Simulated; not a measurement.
Results of PBEsol (plane waves, PAW) for chalcopyrite CdSnP₂.

Settings: plane-wave cutoff 520 eV, 8×8×8 k mesh, Fermi–Dirac smearing 0.01 eV, scalar-relativistic PAW data made under PBE.

Response to compression and expansion (c/a stays at 1.963):

Shape and atoms are relaxed at each volume.

| V (Å³/atom) | P (GPa) | direct gap at Γ (eV) |
|---|---|---|
| 24.052 | 2.90 | 0.537 |
| 24.554 | 1.36 | 0.445 |
| 25.055 | -0.02 | 0.355 |
| 25.556 | -1.24 | 0.268 |
| 26.057 | -2.34 | 0.183 |

A straight line through the gaps at Γ against ln V gives a volume deformation potential dE_g(Γ)/d ln V of -4.4 eV: the gap at Γ widens under compression.

Measured, for comparison: band gap 1.17 eV (temperature not stated, no zero-point or thermal correction, direct or pseudo-direct at Γ; as tabulated in Ghosh et al. (2024), arXiv:2401.16805).

Note: the relaxation could not lower the start's symmetry, so the cell can be a saddle point above a distorted one; the bulk modulus comes from volumes at which shape and atoms were relaxed.

Spin–orbit coupling is not included.
